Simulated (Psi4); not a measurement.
# HF/3-21G run of HF (hydrogen fluoride)

Aim: the vertical singlet–triplet gap of HF (hydrogen fluoride) at HF/3-21G, from 2 runs. 

The calculation is run with Psi4 1.11.

**Experimental background.**

From NIST CCCBDB, for the gas: dipole moment 1.82 D.

How close the calculation comes is told below.

## Step 1: The system as given

The species is HF (2 atoms), meant as a singlet with charge 0. As SMILES, `F`. The coordinates come from a PBE0-D4/def2-TZVP relaxation.

Bond lengths: F1–H2 0.920 Å.

## Step 2: A single-point energy at HF/3-21G

Contents of calc.in:

```
memory 1600 MB

molecule m {
  0 1
  F     -0.390000     0.144600    -0.196400
  H      0.390000    -0.144600     0.196400
  units angstrom
  symmetry c1
  no_reorient
  no_com
}

set {
  basis 3-21G
  reference rhf
  puream true
  e_convergence 1e-09
  d_convergence 1e-08
  scf_type pk
}

E, wfn = energy("scf", return_wfn=True)
oeprop(wfn, "QUADRUPOLE", "WIBERG_LOWDIN_INDICES", "DIPOLE", title="SCF")
print_variables()
```

Command:

```sh
$ psi4 calc.in calc.out -n 1
```

calc.out:

```text
[...]
  Running in c1 symmetry.
[...]
  Nuclear repulsion =    5.176952311050555
[...]
  Multiplicity = 1
[...]
  Nalpha       = 5
  Nbeta        = 5
[...]
    Number of basis functions: 11
[...]
   @RHF iter   1:   -99.42284473806160   -3.10770e-01   2.67592e-02 ADIIS/DIIS
[...]
   @RHF iter   9:   -99.45987958743767   -1.42109e-14   5.22826e-10 DIIS
[...]
    Orbital Energies [Eh]
    ---------------------
    Doubly Occupied:
       1A    -26.114285     2A     -1.552790     3A     -0.705126
       4A     -0.598713     5A     -0.598713
[...]
  @RHF Final Energy:   -99.45987958743767
   => Energetics <=
    Nuclear Repulsion Energy =              5.1769523110505551
    One-Electron Energy =                -150.1344110218775256
    Two-Electron Energy =                  45.4975791233893005
    Total Energy =                        -99.4598795874376833
[...]
 Multipole Moments:
 ------------------------------------------------------------------------------------
     Multipole            Electronic (a.u.)      Nuclear  (a.u.)        Total (a.u.)
 ------------------------------------------------------------------------------------
 L = 1.  Multiply by 2.5417464519 to convert [e a0] to [Debye]
 Dipole X            :          6.6157835           -5.8959455            0.7198380
 Dipole Y            :         -2.4529289            2.1860352           -0.2668938
 Dipole Z            :          3.3316407           -2.9691377            0.3625030
 Magnitude           :                                                    0.8490038
 L = 2.  Multiply by 1.3450342976 to convert [e a0^2] to [Debye ang]
 Quadrupole XX       :         -9.1317862            5.4315896           -3.7001966
 Quadrupole XY       :          1.9642640           -2.0138663           -0.0496023
[...]
```

Wall time 4.5 s (1 thread of Intel Xeon at 2.50GHz (Skylake/Cascade Lake), shared host); peak memory 0.18 GiB.

## Step 3: The triplet at the same level

Contents of job.py:

```python
import psi4

psi4.set_memory(1600000000)
psi4.set_num_threads(1)
psi4.set_output_file('output.dat', False)

m = psi4.geometry("""
0 3
F     -0.390000     0.144600    -0.196400
H      0.390000    -0.144600     0.196400
symmetry c1
no_reorient
no_com
""")

psi4.set_options({
    'basis': '3-21G',
    'reference': 'uhf',
    'puream': True,
    'e_convergence': 1e-09,
    'd_convergence': 1e-08,
    'scf_type': 'pk',
    'maxiter': 100,
})

e, wfn = psi4.energy("hf", molecule=m, return_wfn=True)
psi4.oeprop(wfn, "QUADRUPOLE", "DIPOLE", "WIBERG_LOWDIN_INDICES", title="HF")
print(f'total energy {e:.8f} hartree = {e * 27.211386:.5f} eV')
```

Command:

```sh
$ python job.py
```

output.dat:

```text
[...]
  Running in c1 symmetry.
[...]
  Nuclear repulsion =    5.176952311050555
[...]
  Multiplicity = 3
[...]
  Nalpha       = 6
  Nbeta        = 4
[...]
    Number of basis functions: 11
[...]
   @UHF iter   1:   -99.10281766154566    9.25678e-03   2.26222e-02 DIIS/ADIIS
[...]
   @UHF iter  10:   -99.12200284852389    2.84217e-14   2.50522e-09 DIIS
[...]
   @S^2 Observed:                2.001439774E+00
[...]
    Orbital Energies [Eh]
    ---------------------
    Alpha Occupied:
       1A    -26.410070     2A     -1.846804     3A     -0.979860
       4A     -0.953104     5A     -0.851846     6A     -0.175750
    Alpha Virtual:
       7A      1.165592     8A      1.933361     9A      2.012114
      10A      2.169298    11A      3.423888
    Beta Occupied:
       1A    -26.346779     2A     -1.615430     3A     -0.862686
       4A     -0.780086
[...]
  @UHF Final Energy:   -99.12200284852389
   => Energetics <=
    Nuclear Repulsion Energy =              5.1769523110505551
    One-Electron Energy =                -147.7754944715372005
    Two-Electron Energy =                  43.4765393119627674
    Total Energy =                        -99.1220028485238913
  UHF NO Occupations:
  HONO-2 :    4  A 1.9994894
  HONO-1 :    5  A 1.0000000
[...]
 Multipole Moments:
 ------------------------------------------------------------------------------------
     Multipole            Electronic (a.u.)      Nuclear  (a.u.)        Total (a.u.)
 ------------------------------------------------------------------------------------
 L = 1.  Multiply by 2.5417464519 to convert [e a0] to [Debye]
 Dipole X            :          5.3046187           -5.8959455           -0.5913269
 Dipole Y            :         -1.9667894            2.1860352            0.2192458
 Dipole Z            :          2.6713516           -2.9691377           -0.2977861
 Magnitude           :                                                    0.6974330
 L = 2.  Multiply by 1.3450342976 to convert [e a0^2] to [Debye ang]
 Quadrupole XX       :        -10.5101853            5.4315896           -5.0785957
 Quadrupole XY       :          2.3192280           -2.0138663            0.3053617
[...]
```

The script printed:

```text
total energy -99.12200285 hartree = -2697.24708 eV
```

Wall time 4.5 s (1 thread of Intel Xeon at 2.50GHz (Skylake/Cascade Lake), shared host); peak memory 0.18 GiB.

## Step 4: Outcome

Level: HF/3-21G.

| quantity | value |
| --- | --- |
| singlet: total energy | -99.45988 Eh |
| singlet: dipole moment | 2.16 D |
| singlet: HOMO energy | -16.29 eV |
| singlet: LUMO energy | 7.31 eV |
| singlet: HOMO–LUMO gap | 23.60 eV |
| triplet: total energy | -99.12200 Eh |
| triplet: dipole moment | 1.77 D |
| triplet: HOMO energy (highest over α and β) | -4.78 eV |
| triplet: LUMO energy (lowest over α and β) | -0.04 eV |
| triplet: ⟨S²⟩ | 2.001 |
| vertical energy of the triplet above the singlet | 9.194 eV |

What this shows: At this shape the triplet lies 9.19 eV (887 kJ/mol) above the singlet. At HF/3-21G: The measured dipole moment is 1.82 D (NIST CCCBDB); the computed value is 0.34 D (19 %) too high.
